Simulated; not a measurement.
Li$_{2}$O (anti-fluorite, Fm-3m) is relaxed with the unnamed program at the PBE level (PAW). What lattice parameters of the conventional cell result?

a = 4.626 Å.

Is it a metal or does it have a gap at this level?

A gap of 4.98 eV, indirect.

Measured, for comparison: gap (eV) 8.00 [temperature not stated; as given in arXiv:1807.05623] against 4.98; a (Å) 4.573 [0 K or low temperature; as given in Alok Shukla, Michael Dolg, Peter Fulde et al., The Journal of Chemical Physics (1998), arXiv:cond-mat/9803380] against 4.626. The calculation is for a static lattice.

The cell was relaxed with PBE under the symmetry of its start.

Potentials: the later of the program's two PAW sets.
